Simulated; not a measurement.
# One shape, several levels: OH (SMILES [OH])

We compute a comparison of 6 runs (UHF/3-21G, U-wB97X/cc-pVDZ, UBHLYP/cc-pVDZ, UBLYP/cc-pVDZ, RPA@PBE/cc-pVDZ, UMP2/3-21G) of OH. 

The calculation is run with an electronic-structure code.

62 further runs of the same task are left out: 62 set aside as unsound or not needed.

**Experimental background.**

The best established values for the free radical concern the A ²Σ⁺–X ²Π transition. Comb-referenced laser-induced fluorescence on a cold molecular beam puts the v = 0 origin of A at 971954529.2 MHz for ¹⁶OH and at 973940524.8 MHz for ¹⁶OD, the latter with errors of 0.021 and 0.062 MHz [1]. These are origins of an effective Hamiltonian written in N². The stretch is softer in A than in X, so zero-point energy lowers the origin by roughly 280 cm⁻¹ in OH and 200 cm⁻¹ in OD relative to the difference between the potential minima.

For OD, a fit to earlier term values gives 32528.873 cm⁻¹, counted from the lowest X level [2]. This is about 42 cm⁻¹ above the beam value because the zero of energy differs.

The rotational constants of A (v = 0) are 508601.5809 ± 0.0053 MHz for OH and 271124.841 ± 0.013 MHz for OD [1]. For X (v = 0), a global fit from earlier work gives 555661.4693 and 296158.6891 MHz [1], while another set based on earlier data has 18.5504 and 9.8831 cm⁻¹ [2]. The two OH values differ by about 0.016 cm⁻¹, probably through the form of the Hamiltonian. The spin-orbit constant of X in OH, also from earlier data, is −139.0746 cm⁻¹ [2].

Hyperfine constants of A (v = 0) come from fits that join the beam lines to earlier splittings. For the proton, b_F is 772.077 ± 0.026 MHz and c is 161.732 ± 0.068 MHz; for the deuteron they are 118.468 ± 0.020 and 24.863 ± 0.056 MHz, with eQq₀ = 0.277 ± 0.026 MHz [1]. The ratios of H to D, near 6.5, are those expected from the nuclear moments.

The D ²Σ⁻ state was measured by vacuum-ultraviolet Fourier-transform absorption in discharges through water vapour and helium. Counted from the lowest X level, its v = 0 and v = 1 origins are 81798.3457 ± 0.0084 and 84361.745 ± 0.033 cm⁻¹ in OH, and 81904.8700 ± 0.0092 and 83813.5024 ± 0.0059 cm⁻¹ in OD [2]. The vibrational intervals are thus 2563.40 and 1908.63 cm⁻¹. In OD, B is 8.22893 ± 0.00045 cm⁻¹ for v = 0 and 8.0568 ± 0.0059 cm⁻¹ for v = 1 [2].

Matrix values are less direct. The OH stretch lies at 3548.5 cm⁻¹ in irradiated, carbon-doped solid argon at 10 K [4]. A harmonic frequency for the free radical should be roughly 190 cm⁻¹ higher, mostly through anharmonicity, with some 20 cm⁻¹ due to the matrix. In solid neon at 7 K, OH from photolysed trace water shows sharp lines at 308 and 283 nm [3], which match the 0–0 and 1–0 bands of A–X.

The most doubtful value for structural comparison is B = 15.201 ± 0.014 cm⁻¹ for D (v = 0) in OH, a locally perturbed level fitted with higher-order terms [2]. It is about two per cent below what mass scaling from OD gives.

Sources

[1] "Precision spectra of $A\, ^2\Sigma^+,v'=0 \leftarrow X\, ^2\Pi_{3/2},v''=0,J''=3/2$ transitions in $^{16}$OH and $^{16}$OD" (2018, arXiv:1805.10194)
[2] "High-resolution one-photon absorption spectroscopy of the $D\,{}^2\Sigma^- \leftarrow X\,{}^2\Pi$ system of radical OH and OD" (2017, arXiv:1709.02509)
[3] "Can neutral and ionized PAHs be carriers of the UV extinction bump and the diffuse interstellar bands?" (2011, arXiv:1108.2972)
[4] "Laboratory experiments on the low temperature formation of carbonaceous grains in the ISM" (2017, arXiv:1710.08445)

This is context; the session makes no direct comparison.

**1. The system as given**

OH has 2 atoms, charge 0, and is taken as a doublet. As SMILES, `[OH]`. The H2–O1 distance was set to 1.927 Å, away from the relaxed value.

**2. The energy at UHF/3-21G (run 1)**

job.yaml

```yaml
crystal:
  periodic: [false, false, false]
  atoms:
    - symbol: O
      position_ang: [1.235306, -0.395489, 0.637288]
    - symbol: H
      position_ang: [-0.411770, 0.131830, -0.212430]
basis:
  gaussian: {orbitals: 3-21G.json}
magnetization: {spin_polarized: true, initial_magnetization: 1}
hamiltonian: {xc: hf}
accuracy: high
```

The basis set 3-21G is read from a file made from the Basis Set Exchange's data (not shown).

Run with:

```console
dft run job.yaml --threads 1 --pin off --max-ram 2610MiB --events-out events.jsonl --progress --plain --runs-dir runs
```

Output:

```text
Warning: RAYON_NUM_THREADS=1 ignored (pool sized by the plan → 1); use --threads N
Functional definition: HF
  name "HF"
  exchange = exact_x
  correlation = 0
147 factors; integrals over basis functions are off by at most 5.0e-9 eV
mean field evaluation 1: about -2032.8057 eV, gradient 1.5e1 eV
mean field evaluation 2: about -2032.8057 eV, gradient 1.5e1 eV
mean field evaluation 4: about -2035.5859 eV, gradient 6.3e0 eV
mean field evaluation 8: about -2034.9140 eV, gradient 4.0e-1 eV
mean field evaluation 16: about -2037.9414 eV, gradient 4.4e-9 eV
mean field evaluation 32: about -2037.6950 eV, gradient 1.5e0 eV
mean field evaluation 64: about -2036.8609 eV, gradient 4.8e-1 eV
mean field evaluation 96: about -2036.3767 eV, gradient 1.4e-1 eV
mean field evaluation 128: about -2034.9094 eV, gradient 1.7e-2 eV
mean field -2037.94138372 eV, -74.8929644855 hartree, gradient 1.7e-8 eV, S^2 1.643672; 6 other end points of the search recorded, 0 dependent functions left out
reference -2037.94138372 eV, -74.8929644855 hartree; 5, 4 occupied and 6, 7 virtual orbitals, 147 factors
Total energy: -2037.94138372 eV, -74.8929644855 hartree
```

Wall time 0.08 s (1 thread of Arm Neoverse V2, shared host).

**3. A single-point energy at U-wB97X/cc-pVDZ (run 2)**

in.yaml

```yaml
crystal:
  periodic: [false, false, false]
  atoms:
    - {symbol: O, position_ang: [1.235306, -0.395489, 0.637288]}
    - {symbol: H, position_ang: [-0.411770, 0.131830, -0.212430]}
basis:
  gaussian:
    orbitals: cc-pVDZ
magnetization:
  spin_polarized: true
  initial_magnetization: 1
hamiltonian:
  xc: {name: wB97X}
accuracy: high
```

Run with:

```console
dft run in.yaml --threads 1 --pin off --max-ram 2610MiB --events-out events.jsonl --progress --plain --runs-dir runs
```

Output (excerpt; [...] marks lines left out):

```text
Warning: RAYON_NUM_THREADS=1 ignored (pool sized by the plan → 1); use --threads N
Functional definition: wB97X
  name "wB97X"
[...]
      + exact_x_lr(omega)
[...]
      + integral(e_c_pw_opposite_spin*poly(b97_u_opposite, 1, cos1, cos2, cos3, cos4))
297 factors; integrals over basis functions are off by at most 1.9e-9 eV
109 factors; integrals over basis functions are off by at most 9.8e-10 eV
[...]
mean field -2056.25892735 eV, -75.5661217977 hartree, gradient 3.7e-8 eV, S^2 1.422485; 2 other end points of the search recorded, 0 dependent functions left out
reference -2056.25892702 eV, -75.5661217855 hartree; 5, 4 occupied and 14, 15 virtual orbitals, 297 factors
Total energy: -2056.25892702 eV, -75.5661217855 hartree
```

Run time: 3.6 s. Hardware: 1 thread of Arm Neoverse V2, shared host; peak memory 0.17 GiB.

**4. A single-point energy at UBHLYP/cc-pVDZ (run 3)**

molecule.yaml

```yaml
crystal:
  periodic: [false, false, false]
  atoms:
    - {symbol: O, position_ang: [1.235306, -0.395489, 0.637288]}
    - {symbol: H, position_ang: [-0.411770, 0.131830, -0.212430]}
basis:
  gaussian: {orbitals: cc-pVDZ}
magnetization: {spin_polarized: true, initial_magnetization: 1}
hamiltonian: {xc: {name: BHLYP}}
accuracy: high
```

Run with:

```console
dft run molecule.yaml --threads 1 --pin off --max-ram 2610MiB --events-out events.jsonl --progress --plain --runs-dir runs
```

Output:

```text
Warning: RAYON_NUM_THREADS=1 ignored (pool sized by the plan → 1); use --threads N
Functional definition: BHLYP
  name "BHLYP"
  parameter a = 0.5
  exchange = (1 - a)*b88_x + a*exact_x
  correlation = lyp_c
297 factors; integrals over basis functions are off by at most 1.9e-9 eV
mean field evaluation 1: about -2052.0053 eV, gradient 2.0e1 eV
mean field evaluation 2: about -2045.7451 eV, gradient 4.1e1 eV
mean field evaluation 4: about -2055.4248 eV, gradient 3.1e0 eV
mean field evaluation 8: about -2055.0678 eV, gradient 2.0e-1 eV
mean field evaluation 16: about -2056.2583 eV, gradient 2.0e-8 eV
mean field evaluation 32: about -2056.2583 eV, gradient 1.9e-6 eV
mean field -2056.25830911 eV, -75.5660990779 hartree, gradient 7.0e-9 eV, S^2 1.500583; 4 other end points of the search recorded, 0 dependent functions left out
reference -2056.25832308 eV, -75.5660995912 hartree; 5, 4 occupied and 14, 15 virtual orbitals, 297 factors
Total energy: -2056.25832308 eV, -75.5660995912 hartree
```

It took 0.92 s on 1 thread of Arm Neoverse V2, shared host.

Runs 4 to 5 aren't shown in full; the table further down has their settings and results.

**5. A single-point energy at UMP2/3-21G (run 6)**

in.yaml

```yaml
crystal:
  periodic: [false, false, false]
  atoms:
    - {symbol: O, position_ang: [1.235306, -0.395489, 0.637288]}
    - {symbol: H, position_ang: [-0.411770, 0.131830, -0.212430]}
basis:
  gaussian: {orbitals: 3-21G.json}
magnetization: {spin_polarized: true, initial_magnetization: 1}
correlation: {method: mp2, frozen_orbitals: {H: 0, O: 1}}
accuracy: high
```

The basis set 3-21G is read from a file made from the Basis Set Exchange's data (not shown).

Run with:

```console
dft run in.yaml --threads 1 --pin off --max-ram 2610MiB --events-out events.jsonl --progress --plain --runs-dir runs
```

Output (excerpt; [...] marks lines left out):

```text
Warning: RAYON_NUM_THREADS=1 ignored (pool sized by the plan → 1); use --threads N
Functional definition: HF
  name "HF"
[...]
147 factors; integrals over basis functions are off by at most 5.0e-9 eV
[...]
mean field -2037.94138372 eV, -74.8929644855 hartree, gradient 1.7e-8 eV, S^2 1.643672; 15 other end points of the search recorded, 0 dependent functions left out
1 core orbitals not correlated: weight in the atoms' cores, before any rotation towards them, 1.000 or more for the frozen orbitals, at most 0.000 for the correlated occupied ones
reference -2037.94138372 eV, -74.8929644855 hartree; 4, 3 occupied and 6, 7 virtual orbitals, 147 factors
second order -1.43108162 eV of doubles, -0.00000000 eV of singles
Total energy: -2039.37246535 eV, -74.9455557651 hartree
```

Run time: 0.12 s. Hardware: 1 thread of Arm Neoverse V2, shared host.

**6. Overview of the runs**

```tsv
run	level	frozen core orbitals	energy (Eh)	⟨S²⟩	wall time
1	UHF/3-21G	–	-74.892964	1.644	0.08 s
2	U-wB97X/cc-pVDZ	–	-75.566122	1.422	3.6 s
3	UBHLYP/cc-pVDZ	–	-75.566100	1.501	0.92 s
4	UBLYP/cc-pVDZ	–	-75.584189	1.171	1 s
5	RPA@PBE/cc-pVDZ	1	-75.505264	1.230	1.9 s
6	UMP2/3-21G	1	-74.945556	1.644	0.12 s
```

**7. Results**

| quantity | value |
| --- | --- |
| run 6: total energy | -74.94556 Eh |
| run 6: correlation energy (1 core orbital frozen) | -52.6 mEh |
| run 6: ⟨S²⟩ of the reference determinant | 1.644 |

What this shows: Totals of different functionals can't be ranked against each other. Spin contamination of the reference: run 1 ⟨S²⟩ = 1.64, run 6 ⟨S²⟩ = 1.64, run 3 ⟨S²⟩ = 1.50, run 2 ⟨S²⟩ = 1.42, run 5 ⟨S²⟩ = 1.23, run 4 ⟨S²⟩ = 1.17. Where it is this large, the reference is a mixture of spin states, and values that rest on it are in doubt. All runs together took 7.6 s, the longest 3.6 s.
